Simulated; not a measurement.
**(BeS)2 ring (Be2S2): single points with varied inputs**

Aim: run (BeS)2 ring (Be2S2) under a spread of inputs, and see what each costs and gives.

Computed with an electronic-structure code, Gaussian basis. Level: the settings change from run to run.

## Step 1: The relaxed structure

The geometry comes from an earlier relaxation with PBE0-D4 in a triple-zeta def2 set; it is a stationary point.

4 atoms, charge 0, spin multiplicity 1.

Atoms are counted from 1 here; the program's logs count them from 0.

Bond lengths: Be1–S2 1.924 Å, Be1–S4 1.924 Å, S2–Be3 1.924 Å, Be3–S4 1.924 Å. Angles: S2–Be1–S4 119.2°, Be1–S2–Be3 60.8°, S2–Be3–S4 119.2°, Be1–S4–Be3 60.8°.

## Step 2: BHLYP/def2-SVPD

This run has multiplicity 3, atoms shaken by 0.08 Å.

Input file in.yaml:

```yaml
crystal:
  periodic: [false, false, false]
  atoms:
    - {symbol: Be, position_ang: [-0.102402, 0.455176, -0.724614]}
    - {symbol: S, position_ang: [1.494772, 0.660031, -0.010645]}
    - {symbol: Be, position_ang: [0.209470, -0.549228, 0.881111]}
    - {symbol: S, position_ang: [-1.653485, -0.670266, -0.134359]}
basis:
  gaussian: {orbitals: def2-SVPD}
magnetization: {spin_polarized: true, initial_magnetization: 2}
hamiltonian: {xc: {name: BHLYP}}
scf: {omitted_lower_state_checks: [starts]}
output: {forces: true}
```

On the command line:

```
$ dft run in.yaml --threads 4 --pin off --events-out ev --progress --plain --max-ram 3916MiB
```

Standard output:

```text
Functional definition: BHLYP
  name "BHLYP"
  cite "Becke, J. Chem. Phys. 98, 1372 (1993) doi:10.1063/1.464304"
  cite "Becke, Phys. Rev. A 38, 3098 (1988) doi:10.1103/PhysRevA.38.3098"
  cite "Lee, Yang & Parr, Phys. Rev. B 37, 785 (1988) doi:10.1103/PhysRevB.37.785"
  parameter a = 0.5
  exchange = (1 - a)*b88_x + a*exact_x
  correlation = lyp_c
these checks for a lower state are left out or cut short: starts
798 factors; integrals over basis functions are off by at most 1.9e-4 eV
mean field evaluation 1: about -22464.0244 eV, gradient 1.1e1 eV
mean field evaluation 2: about -22464.4918 eV, gradient 9.8e0 eV
mean field evaluation 4: about -22465.1746 eV, gradient 8.6e-1 eV
mean field evaluation 8: about -22465.6116 eV, gradient 2.3e-1 eV
mean field evaluation 16: about -22465.6144 eV, gradient 3.3e-3 eV
mean field -22465.61439884 eV, -825.5961014170 hartree, gradient 5.2e-5 eV, S^2 2.018884; 0 other end points of the search recorded, 0 dependent functions left out
the calculation of the forces begins
reference -22465.61453722 eV, -825.5961065024 hartree; 21, 19 occupied and 57, 59 virtual orbitals, 798 factors
Total energy: -22465.61453722 eV, -825.5961065024 hartree
Atom 0 at    -0.102402     0.455176    -0.724614 Å, force    -2.568433     0.583047    -2.445270 eV/Å
Atom 1 at     1.494772     0.660031    -0.010645 Å, force     1.273637     0.137057     0.612403 eV/Å
Atom 2 at     0.209470    -0.549228     0.881111 Å, force     0.271486    -1.341573     2.047340 eV/Å
Atom 3 at    -1.653485    -0.670266    -0.134359 Å, force     1.023310     0.621469    -0.214473 eV/Å
Dipole moment:    -0.355473     0.103895    -0.368209 e Å
Checks for a lower state left out: starts
```

Wall time 1.8 s (4 threads of Arm Neoverse V2, shared host).

Largest force 3.594 eV/Å, dipole 2.51 D, ⟨S²⟩ 2.019.

## Step 3: CAM-B3LYP/def2-mTZVPP

Set apart from the defaults: charge +1, multiplicity 2, restricted open-shell orbitals, atoms shaken by 0.08 Å.

Input file in.yaml:

```yaml
crystal:
  periodic: [false, false, false]
  atoms:
    - {symbol: Be, position_ang: [-0.256912, 0.551760, -0.685989]}
    - {symbol: S, position_ang: [1.492342, 0.631886, 0.149915]}
    - {symbol: Be, position_ang: [0.189964, -0.506068, 0.876967]}
    - {symbol: S, position_ang: [-1.502963, -0.668964, -0.092892]}
basis:
  gaussian: {orbitals: def2-mTZVPP}
total_charge: 1
magnetization: {spin_polarized: false, initial_magnetization: 1}
hamiltonian: {xc: {name: CAM-B3LYP}}
scf: {omitted_lower_state_checks: [starts]}
```

Launched as before.

Standard output, cut to the lines that bear on the results:

```text
Functional definition: CAM-B3LYP
  name "CAM-B3LYP"
  cite "Yanai, Tew & Handy, Chem. Phys. Lett. 393, 51 (2004) doi:10.1016/j.cplett.2004.06.011"
  cite "Iikura, Tsuneda, Yanai & Hirao, J. Chem. Phys. 115, 3540 (2001) doi:10.1063/1.1383587"
  cite "Becke, Phys. Rev. A 38, 3098 (1988) doi:10.1103/PhysRevA.38.3098"
  cite "Lee, Yang & Parr, Phys. Rev. B 37, 785 (1988) doi:10.1103/PhysRevB.37.785"
  cite "Vosko, Wilk & Nusair, Can. J. Phys. 58, 1200 (1980) doi:10.1139/p80-159"
[...]
  # Exact exchange under (alpha + beta erf(omega r))/r, Becke's under what is left of 1/r.
[...]
774 factors; integrals over basis functions are off by at most 1.1e-4 eV
300 factors; integrals over basis functions are off by at most 2.2e-5 eV
[...]
mean field -22467.12167347 eV, -825.6514927381 hartree, gradient 2.0e-5 eV, S^2 0.750000; 0 other end points of the search recorded, 0 dependent functions left out
reference -22467.12178572 eV, -825.6514968632 hartree; 20, 19 occupied and 56, 57 virtual orbitals, 774 factors
Total energy: -22467.12178572 eV, -825.6514968632 hartree
Checks for a lower state left out: starts
```

Run time: 1.2 s. Hardware: 4 threads of Arm Neoverse V2, shared host.

## Step 4: PBE0/aug-cc-pVDZ

Options: atoms shaken by 0.15 Å, finite nuclei, D4 dispersion, the search for lower states set to off.

Input file in.yaml:

```yaml
crystal:
  periodic: [false, false, false]
  atoms:
    - {symbol: Be, position_ang: [-0.098931, 0.426946, -1.043382]}
    - {symbol: S, position_ang: [1.258751, 0.698634, 0.081137]}
    - {symbol: Be, position_ang: [0.350108, -0.666425, 1.001758]}
    - {symbol: S, position_ang: [-1.624730, -0.697415, -0.178728]}
basis:
  gaussian: {orbitals: aug-cc-pVDZ, nuclear_model: gaussian}
hamiltonian: {xc: {name: PBE0}, dispersion: d4}
scf: {lower_state_search: off}
```

The command is unchanged.

Standard output, cut to the lines that bear on the results:

```text
Functional definition: PBE0
  name "PBE0"
  cite "Adamo & Barone, J. Chem. Phys. 110, 6158 (1999) doi:10.1063/1.478522"
  cite "Perdew, Burke & Ernzerhof, Phys. Rev. Lett. 77, 3865 (1996) doi:10.1103/PhysRevLett.77.3865"
  parent pbe
[...]
1064 factors; their error is unknown
[...]
mean field -22466.51736729 eV, -825.6292848954 hartree, gradient 3.8e-6 eV, S^2 0.000000; 0 other end points of the search recorded, 0 dependent functions left out
reference -22466.51740114 eV, -825.6292861396 hartree; 20, 20 occupied and 80, 80 virtual orbitals, 1064 factors
Total energy: -22466.61459971 eV, -825.6328581209 hartree
Checks for a lower state left out: stability, starts, cluster_reference, orbital_swaps, neighbouring_geometries, increment
```

Wall time 0.6 s (4 threads of Arm Neoverse V2, shared host).

## Step 5: r2SCAN50/pcseg-2

Set apart from the defaults: charge -1, multiplicity 2, the search for lower states set to off.

Input file in.yaml:

```yaml
crystal:
  periodic: [false, false, false]
  atoms:
    - {symbol: Be, position_ang: [-0.161954, 0.448602, -0.848337]}
    - {symbol: S, position_ang: [1.506172, 0.691891, 0.078107]}
    - {symbol: Be, position_ang: [0.161954, -0.448602, 0.848335]}
    - {symbol: S, position_ang: [-1.506172, -0.691890, -0.078105]}
basis:
  gaussian: {orbitals: pcseg-2}
total_charge: -1
magnetization: {spin_polarized: true, initial_magnetization: 1}
hamiltonian: {xc: {name: r2SCAN50}}
scf: {lower_state_search: off}
output: {forces: true}
```

Same command.

Standard output, cut to the lines that bear on the results:

```text
Functional definition: r2SCAN50
  name "r2SCAN50"
  cite "Bursch, Neugebauer, Ehlert & Grimme, J. Chem. Phys. 156, 134105 (2022) doi:10.1063/5.0086040"
  cite "Furness, Kaplan, Ning, Perdew & Sun, J. Phys. Chem. Lett. 11, 8208 (2020) doi:10.1021/acs.jpclett.0c02405"
  cite "Furness, Kaplan, Ning, Perdew & Sun, J. Phys. Chem. Lett. 11, 9248 (2020) doi:10.1021/acs.jpclett.0c03077"
  parent r2scan
[...]
754 factors; integrals over basis functions are off by at most 1.2e-3 eV
[...]
mean field -22476.59747820 eV, -825.9997221387 hartree, gradient 3.2e-6 eV, S^2 0.777693; 0 other end points of the search recorded, 0 dependent functions left out
[...]
reference -22476.59748854 eV, -825.9997225189 hartree; 21, 20 occupied and 77, 78 virtual orbitals, 754 factors
Total energy: -22476.59748854 eV, -825.9997225189 hartree
Atom 0 at    -0.161954     0.448602    -0.848337 Å, force    -0.136939     0.374070    -0.708886 eV/Å
Atom 1 at     1.506172     0.691891     0.078107 Å, force    -0.130572    -0.060544    -0.005866 eV/Å
Atom 2 at     0.161954    -0.448602     0.848335 Å, force     0.136939    -0.374070     0.708886 eV/Å
Atom 3 at    -1.506172    -0.691890    -0.078105 Å, force     0.130572     0.060544     0.005866 eV/Å
Dipole moment:     0.000000     0.000000    -0.000000 e Å
Checks for a lower state left out: stability, starts, cluster_reference, orbital_swaps, neighbouring_geometries, increment
```

Run time: 2.4 s. Hardware: 4 threads of Arm Neoverse V2, shared host.

Largest force 0.813 eV/Å, ⟨S²⟩ 0.778.

## Step 6: All runs side by side

```csv
level,charge,multiplicity,geometry,functions,energy (eV),time
BHLYP/def2-SVPD,0,3,shaken,78,-22465.615,1.8 s
CAM-B3LYP/def2-mTZVPP,1,2,shaken,76,-22467.122,1.2 s
PBE0/aug-cc-pVDZ,0,1,shaken,100,-22466.615,0.6 s
r2SCAN50/pcseg-2,-1,2,relaxed,98,-22476.597,2.4 s
```

## Step 7: Results

| quantity | value |
| --- | --- |
| runs | 4 |
| quickest | PBE0/aug-cc-pVDZ, 0.6 s |
| slowest | r2SCAN50/pcseg-2, 2.4 s |

In words: The runs differ in state or geometry as well as level, so their energies can't be set against each other. Run time spans a factor of 4, from PBE0/aug-cc-pVDZ to r2SCAN50/pcseg-2. The jobs differ in tasks and options as well as level.
